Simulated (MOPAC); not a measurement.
Job for MOPAC: PM7 on C2H4O2 (SMILES COC=O), a point of a torsion scan.

```
PM7 1SCF PRECISE CHARGE=0 THREADS=1
C2H4O2

C     -1.02299749 1    -0.16920658 1     0.09796042 1
O      0.28463125 1    -0.72495356 1     0.04623605 1
C      1.32148792 1     0.13537853 1    -0.06006548 1
O      1.78938253 1     0.75985257 1     0.83644392 1
H     -1.27940983 1     0.28163021 1    -0.86534336 1
H     -1.69419036 1    -0.99895618 1     0.30750832 1
H     -1.10315386 1     0.58103067 1     0.88978035 1
H      1.79445623 1     0.07825463 1    -1.06200081 1
```

Program output:

```
*******************************************************************************
 **                                                                           **
 **                              MOPAC v23.2.5                                **
 **                                                                           **
 *******************************************************************************
 ** MOPAC's Digital Object Identifier: https://doi.org/10.5281/zenodo.6511958 **
 **                                                                           **
 ** Please cite the open-source release paper for use of this MOPAC version:  **
 ** J. E. Moussa and J. J. P. Stewart (2026)                                  **
 ** MOPAC: An open-source semiempirical molecular orbital program             **
 ** J. Open Source Softw., 11(119), 8025, https://doi.org/10.21105/joss.08025 **
 *******************************************************************************

                              PM7 CALCULATION RESULTS

 *******************************************************************************
 *  PM7        - The PM7 Hamiltonian to be used
 *
 *
 *
 *                 CHARGE ON SYSTEM = 0
 *
 *
 *
 *  PRECISE    - TIGHTER CRITERIA TO BE USED
 *  1SCF       - DO 1 SCF AND THEN STOP
 *  THREADS=1  - MULTI-THREADING NOT USED
 *  T=         - A TIME OF 172800.0 SECONDS REQUESTED
 *  DUMP=N     - RESTART FILE WRITTEN EVERY 7200.0 SECONDS REQUESTED
 *******************************************************************************
PM7 1SCF PRECISE CHARGE=0 THREADS=1
 C2H4O2

   ATOM   CHEMICAL          X               Y               Z
  NUMBER   SYMBOL      (ANGSTROMS)     (ANGSTROMS)     (ANGSTROMS)

     1       C         -1.02299749  *  -0.16920658  *   0.09796042  *
     2       O          0.28463125  *  -0.72495356  *   0.04623605  *
     3       C          1.32148792  *   0.13537853  *  -0.06006548  *
     4       O          1.78938253  *   0.75985257  *   0.83644392  *
     5       H         -1.27940983  *   0.28163021  *  -0.86534336  *
     6       H         -1.69419036  *  -0.99895618  *   0.30750832  *
     7       H         -1.10315386  *   0.58103067  *   0.88978035  *
     8       H          1.79445623  *   0.07825463  *  -1.06200081  *



          CARTESIAN COORDINATES

    NO.       ATOM           X           Y           Z

     1         C         -1.0230     -0.1692      0.0980
     2         O          0.2846     -0.7250      0.0462
     3         C          1.3215      0.1354     -0.0601
     4         O          1.7894      0.7599      0.8364
     5         H         -1.2794      0.2816     -0.8653
     6         H         -1.6942     -0.9990      0.3075
     7         H         -1.1032      0.5810      0.8898
     8         H          1.7945      0.0783     -1.0620

 General Reference for PM7:
 "Optimization of Parameters for Semiempirical Methods VI: More Modifications to the
 NDDO Approximations and Re-optimization of Parameters", J. J. P. Stewart, J. Mol. Mod., 1:32, 19 (2013)
 https://link.springer.com/article/10.1007/s00894-012-1667-x

           Empirical Formula: C2 H4 O2  =     8 atoms



      MOLECULAR POINT GROUP   :   C1


      RHF CALCULATION, NO. OF DOUBLY OCCUPIED LEVELS = 12


 -------------------------------------------------------------------------------
 PM7 1SCF PRECISE CHARGE=0 THREADS=1
 C2H4O2



     1SCF WAS SPECIFIED, SO BFGS WAS NOT USED
     SCF FIELD WAS ACHIEVED


                              PM7 CALCULATION
                                                       MOPAC v23.2.5 Linux




          FINAL HEAT OF FORMATION =        -72.67064 KCAL/MOL =    -304.05394 KJ/MOL


          COSMO AREA              =         92.40 SQUARE ANGSTROMS
          COSMO VOLUME            =         74.53 CUBIC ANGSTROMS

          IONIZATION POTENTIAL    =         10.881016 EV
          HOMO LUMO ENERGIES (EV) =        -10.881  0.419
          NO. OF FILLED LEVELS    =         12
          MOLECULAR WEIGHT        =         60.0524         POINT GROUP:  C1

          MOLECULAR DIMENSIONS (Angstroms)

            Atom       Atom       Distance
            H     6    O     4     3.93808
            H     8    H     7     2.85422
            H     5    O     2     1.74216


          SCF CALCULATIONS        =          1





   ATOM   CHEMICAL          X               Y               Z
  NUMBER   SYMBOL      (ANGSTROMS)     (ANGSTROMS)     (ANGSTROMS)

     1       C         -1.02299749  *  -0.16920658  *   0.09796042  *
     2       O          0.28463125  *  -0.72495356  *   0.04623605  *
     3       C          1.32148792  *   0.13537853  *  -0.06006548  *
     4       O          1.78938253  *   0.75985257  *   0.83644392  *
     5       H         -1.27940983  *   0.28163021  *  -0.86534336  *
     6       H         -1.69419036  *  -0.99895618  *   0.30750832  *
     7       H         -1.10315386  *   0.58103067  *   0.88978035  *
     8       H          1.79445623  *   0.07825463  *  -1.06200081  *

                             CARTESIAN COORDINATES

   1    C       -1.022997490    -0.169206580     0.097960420
   2    O        0.284631250    -0.724953560     0.046236050
   3    C        1.321487920     0.135378530    -0.060065480
   4    O        1.789382530     0.759852570     0.836443920
   5    H       -1.279409830     0.281630210    -0.865343360
   6    H       -1.694190360    -0.998956180     0.307508320
   7    H       -1.103153860     0.581030670     0.889780350
   8    H        1.794456230     0.078254630    -1.062000810


           Empirical Formula: C2 H4 O2  =     8 atoms



      MOLECULAR POINT GROUP   :   C1


                  EIGENVALUES
 -31.71788 -30.35591 -25.43711 -22.19520 -17.93877 -16.57986 -16.26692 -14.78190
 -13.94984 -13.16111 -11.35866 -10.88102   0.41891   1.68261   3.93476   4.47614
   4.91285   5.10919   5.16546   5.75684


              NET ATOMIC CHARGES AND DIPOLE CONTRIBUTIONS

  ATOM NO.   TYPE          CHARGE      No. of ELECS.   s-Pop       p-Pop
    1          C          -0.139607        4.1396     1.07812     3.06149
    2          O          -0.482543        6.4825     1.84981     4.63274
    3          C           0.522474        3.4775     1.14989     2.32763
    4          O          -0.441276        6.4413     1.87032     4.57096
    5          H           0.122840        0.8772     0.87716
    6          H           0.151697        0.8483     0.84830
    7          H           0.135834        0.8642     0.86417
    8          H           0.130582        0.8694     0.86942
 DIPOLE           X         Y         Z       TOTAL
 POINT-CHG.    -2.034     0.389    -2.469     3.222
 HYBRID         0.118    -0.064     0.293     0.323
 SUM           -1.916     0.325    -2.175     2.917


          ATOMIC ORBITAL ELECTRON POPULATIONS

     Atom    s        px        py        pz
    1  C   1.07812   0.80835   1.11371   1.13943
    2  O   1.84981   1.24782   1.43903   1.94588
    3  C   1.14989   0.75044   0.68448   0.89271
    4  O   1.87032   1.61959   1.41781   1.53356
    5  H   0.87716
    6  H   0.84830
    7  H   0.86417
    8  H   0.86942

 **********************
 *                    *
 * JOB ENDED NORMALLY *
 *                    *
 **********************




 == MOPAC DONE ==
```

The run finished.

Cost: around 0.020 core-seconds (rough).
